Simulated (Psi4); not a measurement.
**[NO3]− (nitrate): MP2.5/DZ (density fitting, density fitting for correlation, Cartesian functions)**

What is the energy change on altering one bond length of [NO3]− (nitrate) at MP2.5/DZ (density fitting, density fitting for correlation, Cartesian functions)? 

Program for the calculation: Psi4 1.11.

**Experimental background.**

Infrared spectroscopy of nitrate enclosed in a cationic sodium tert-butoxide cage, [Na₁₃(OtBu)₁₂]⁺, gives the antisymmetric stretch at 1401 cm⁻¹ and the out-of-plane bend at 834 cm⁻¹ [2]. With ¹⁵N these bands move down to 1369 and 815 cm⁻¹, which confirms their origin [2]. The shifts of 32 and 19 cm⁻¹ test the calculated motion of nitrogen in each mode.

Infrared spectra of UV-photolysed ices, NH₃/O₂ and a water-poor H₂O/CO₂/NH₃/O₂ mixture, show two strong nitrate bands at 1385 and 1335 cm⁻¹ once heating to 160 K has driven off the ammonia; they almost vanish in water-dominated ices [1]. In the free, trigonal planar ion the antisymmetric stretch is doubly degenerate, so the pair probably reflects a degeneracy lifted by the surroundings. A calculation on the isolated ion gives one frequency here, not two.

Raman spectroscopy of the caged ion places the symmetric stretch at 1076 cm⁻¹, unchanged by ¹⁵N [2], as expected for a mode in which nitrogen stays at rest.

All these are observed fundamentals of an ion in contact with its neighbours. Anharmonicity puts the harmonic frequencies of the stretches higher, by roughly 1 to 3%.

Sources

[1] "Origin of the 6.85 micron band near young stellar objects: The ammonium ion (NH4+) revisited" (2002, arXiv:astro-ph/0212230)
[2] "Endohedral Mixed Aggregates: Sodium Alkoxide Cages with Organic or Inorganic Central Anions and Variable Hull" (2021, doi:10.1002/chem.202100912)

The runs below aren't set against these values.

## 1. The molecule

[NO3]−: 4 atoms, total charge -1, spin state singlet. As SMILES, `O=[N+]([O-])[O-]`. The coordinates come from a GFN2-xTB relaxation.

Bond lengths: O1–N2 1.235 Å, N2–O3 1.235 Å, N2–O4 1.235 Å. Angles: O1–N2–O3 120.0°, O1–N2–O4 120.0°, O3–N2–O4 120.0°.

## 2. Energy and forces at MP2.5/DZ (density fitting, density fitting for correlation, Cartesian functions)

The input, input.json:

```json
{
  "schema_name": "qcschema_input",
  "schema_version": 1,
  "molecule": {
    "schema_name": "qcschema_molecule",
    "schema_version": 2,
    "symbols": ["O", "N", "O", "O"],
    "geometry": [0.5588865, 0.98328119, 2.04160341, -0.01128166, -0.00642507, 0.00593374, 0.88427844, -2.08198686, -0.57334291, -1.43186438, 1.10514963, -1.47421314],
    "molecular_charge": -1,
    "molecular_multiplicity": 1,
    "fix_com": true,
    "fix_orientation": true
  },
  "driver": "gradient",
  "model": {
    "method": "mp2.5",
    "basis": "DZ"
  },
  "keywords": {
    "scf_type": "df",
    "freeze_core": true,
    "mp_type": "df"
  }
}
```

Command:

```sh
psi4 --qcschema input.json -n 1 --memory 1600MB
```

stdout:

```text
[...]
  Running in c1 symmetry.
[...]
  Nuclear repulsion =  119.490016952396360
[...]
  Multiplicity = 1
[...]
  Nalpha       = 16
  Nbeta        = 16
[...]
    Number of basis functions: 40
[...]
   @DF-RHF iter   1:  -278.58201329346178   -2.86353e-01   1.93521e-02 DIIS/ADIIS
[...]
   @DF-RHF iter  15:  -278.83954425461945   -2.27374e-13   4.48119e-11 DIIS
[...]
    Orbital Energies [Eh]
    ---------------------
    Doubly Occupied:
       1A    -20.354307     2A    -20.354253     3A    -20.354146
       4A    -15.656076     5A     -1.452042     6A     -1.174987
       7A     -1.174758     8A     -0.624744     9A     -0.544296
      10A     -0.512418    11A     -0.512398    12A     -0.290269
      13A     -0.290249    14A     -0.235443    15A     -0.235399
      16A     -0.231751
[...]
  @DF-RHF Final Energy:  -278.83954425461945
   => Energetics <=
    Nuclear Repulsion Energy =            119.4900169523963598
    One-Electron Energy =                -628.6640470546647066
    Two-Electron Energy =                 230.3344858476489208
    Total Energy =                       -278.8395442546194545
[...]
 Multipole Moments:
 ------------------------------------------------------------------------------------
     Multipole            Electronic (a.u.)      Nuclear  (a.u.)        Total (a.u.)
 ------------------------------------------------------------------------------------
 L = 1.  Multiply by 2.5417464519 to convert [e a0] to [Debye]
 Dipole X            :         -0.0224788            0.0114329           -0.0110459
 Dipole Y            :         -0.0128429            0.0065762           -0.0062667
 Dipole Z            :          0.0109008           -0.0060849            0.0048159
 Magnitude           :                                                    0.0135822
[...]
	Warning: cc_lambda option is changed to TRUE
	For this residual convergence, default PCG convergence is:     1.00e-07
[...]
	DF-MP2 Total Energy (a.u.)         :  -279.32048084770599
[...]
	DF-MP3 Total Energy (a.u.)         :  -279.29100522796909
[...]
```

The result, in JSON:

```text
{
 "driver": "gradient",
 "model": {
  "method": "mp2.5",
  "basis": "DZ"
 },
 "success": true,
 "return_result": [-0.029211658868809387, -0.05266677910645612, -0.1112047709222157, -0.002792093376339566, -0.0015827502717554176, 0.0009552859234961686, -0.04705548642831925, 0.11386634707666587, 0.03056697653680196, 0.07905923867316034, -0.0596168176988261, 0.07968250846238156],
 "properties": {
  "calcinfo_nbasis": 40,
  "calcinfo_nmo": 40,
  "calcinfo_nalpha": 16,
  "calcinfo_nbeta": 16,
  "calcinfo_natom": 4,
  "nuclear_repulsion_energy": 119.49001695239636,
  "return_energy": -279.30574303783754,
  "return_gradient": [-0.029211658868809387, -0.05266677910645612, -0.1112047709222157, -0.002792093376339566, -0.0015827502717554176, 0.0009552859234961686, -0.04705548642831925, 0.11386634707666587, 0.03056697653680196, 0.07905923867316034, -0.0596168176988261, 0.07968250846238156],
  "scf_one_electron_energy": -628.6640470546647,
  "scf_two_electron_energy": 230.33448584764892,
  "scf_dipole_moment": [-0.011045899674576032, -0.00626671343065166, 0.004815868690442482],
  "scf_total_energy": -278.83954425461945,
  "scf_iterations": 15,
  "mp2_singles_energy": 0.0,
  "mp2_doubles_energy": -0.4809365930865397,
  "mp2_correlation_energy": -0.4809365930865397,
  "mp2_total_energy": -279.320480847706
 }
}
```

Run time: 4.5 s. Hardware: 1 thread of Intel Xeon Platinum 8259CL at 2.50GHz (Skylake/Cascade Lake), shared host; peak memory 0.62 GiB.

## 3. The distorted shape at the same level

input.json, as its differences from that of step 2:

```diff
@@ -7,3 +7,3 @@
     "symbols": ["O", "N", "O", "O"],
-    "geometry": [0.5588865, 0.98328119, 2.04160341, -0.01128166, -0.00642507, 0.00593374, 0.88427844, -2.08198686, -0.57334291, -1.43186438, 1.10514963, -1.47421314],
+    "geometry": [0.78695377, 1.3791637, 2.85587317, -0.01128166, -0.00642507, 0.00593374, 0.88427844, -2.08198686, -0.57334291, -1.43186438, 1.10514963, -1.47421314],
     "molecular_charge": -1,
```

Command:

```sh
psi4 --qcschema input.json -n 1 --memory 1600MB
```

stdout:

```text
[...]
  Running in c1 symmetry.
[...]
  Nuclear repulsion =  107.235482493155160
[...]
  Multiplicity = 1
[...]
  Nalpha       = 16
  Nbeta        = 16
[...]
    Number of basis functions: 40
[...]
   @DF-RHF iter   1:  -278.36986415548608   -9.31939e-01   2.20473e-02 DIIS/ADIIS
[...]
   @DF-RHF iter  21:  -278.79136465013482    2.27374e-13   9.99793e-11 DIIS
[...]
    Orbital Energies [Eh]
    ---------------------
    Doubly Occupied:
       1A    -20.384647     2A    -20.384571     3A    -20.377928
       4A    -15.612351     5A     -1.393559     6A     -1.174184
       7A     -0.996091     8A     -0.656784     9A     -0.506162
      10A     -0.488397    11A     -0.479488    12A     -0.288538
      13A     -0.262344    14A     -0.255585    15A     -0.237200
      16A     -0.228192
[...]
  @DF-RHF Final Energy:  -278.79136465013482
   => Energetics <=
    Nuclear Repulsion Energy =            107.2354824931551605
    One-Electron Energy =                -604.6016473957672588
    Two-Electron Energy =                 218.5748002524773028
    Total Energy =                       -278.7913646501348239
[...]
 Multipole Moments:
 ------------------------------------------------------------------------------------
     Multipole            Electronic (a.u.)      Nuclear  (a.u.)        Total (a.u.)
 ------------------------------------------------------------------------------------
 L = 1.  Multiply by 2.5417464519 to convert [e a0] to [Debye]
 Dipole X            :         -1.9631728            1.8359710           -0.1272018
 Dipole Y            :         -3.3848964            3.1736363           -0.2112601
 Dipole Z            :         -6.9300389            6.5080731           -0.4219658
 Magnitude           :                                                    0.4887395
[...]
	Warning: cc_lambda option is changed to TRUE
	For this residual convergence, default PCG convergence is:     1.00e-07
[...]
	DF-MP2 Total Energy (a.u.)         :  -279.28108021943598
[...]
	DF-MP3 Total Energy (a.u.)         :  -279.25163465853865
[...]
```

The result, in JSON:

```text
{
 "driver": "gradient",
 "model": {
  "method": "mp2.5",
  "basis": "DZ"
 },
 "success": true,
 "return_result": [0.024098441141901628, 0.04117201573487694, 0.08372710689065066, -0.03535512962341336, -0.059608251670689505, -0.12059998710745301, -0.037566373192835734, 0.06863029945780141, 0.0016070494174940109, 0.04882306167420403, -0.05019406352120104, 0.035265830799277254],
 "properties": {
  "calcinfo_nbasis": 40,
  "calcinfo_nmo": 40,
  "calcinfo_nalpha": 16,
  "calcinfo_nbeta": 16,
  "calcinfo_natom": 4,
  "nuclear_repulsion_energy": 107.23548249315516,
  "return_energy": -279.2663574389873,
  "return_gradient": [0.024098441141901628, 0.04117201573487694, 0.08372710689065066, -0.03535512962341336, -0.059608251670689505, -0.12059998710745301, -0.037566373192835734, 0.06863029945780141, 0.0016070494174940109, 0.04882306167420403, -0.05019406352120104, 0.035265830799277254],
  "scf_one_electron_energy": -604.6016473957673,
  "scf_two_electron_energy": 218.5748002524773,
  "scf_dipole_moment": [-0.12720178464918397, -0.21126011386860988, -0.4219658064341676],
  "scf_total_energy": -278.7913646501348,
  "scf_iterations": 21,
  "mp2_singles_energy": 0.0,
  "mp2_doubles_energy": -0.4897155693011541,
  "mp2_correlation_energy": -0.4897155693011541,
  "mp2_total_energy": -279.281080219436
 }
}
```

It took 4.5 s on 1 thread of Intel Xeon Platinum 8259CL at 2.50GHz (Skylake/Cascade Lake), shared host; peak memory 0.62 GiB.

## 4. What came out

Level: MP2.5/DZ (density fitting, density fitting for correlation, Cartesian functions), 4 core orbitals frozen.

| quantity | value |
| --- | --- |
| first shape: total energy | -279.30574 Eh |
| first shape: HOMO energy (Hartree–Fock orbitals) | -6.31 eV |
| first shape: LUMO energy (Hartree–Fock orbitals) | 9.22 eV |
| first shape: HOMO–LUMO gap (to an unbound level, set by the basis) | 15.53 eV |
| first shape: correlation energy (4 core orbitals frozen) | -466.2 mEh |
| first shape: largest force on an atom | 6.536 eV/Å |
| distorted shape: total energy | -279.26636 Eh |
| distorted shape: HOMO energy (Hartree–Fock orbitals) | -6.21 eV |
| distorted shape: LUMO energy (Hartree–Fock orbitals) | 8.51 eV |
| distorted shape: HOMO–LUMO gap (to an unbound level, set by the basis) | 14.72 eV |
| distorted shape: correlation energy (4 core orbitals frozen) | -475.0 mEh |
| distorted shape: largest force on an atom | 7.153 eV/Å |
| energy change with the O1–N2 bond stretched from 1.235 to 1.729 Å | 1.072 eV |

What this shows: With the O1–N2 bond stretched from 1.235 to 1.729 Å the energy rises by 1.07 eV (25 kcal/mol). The first shape isn't relaxed at this level, so the change isn't measured from a minimum. The largest force (first shape) is 6.54 eV/Å: the shape isn't a stationary point for this species at this level.
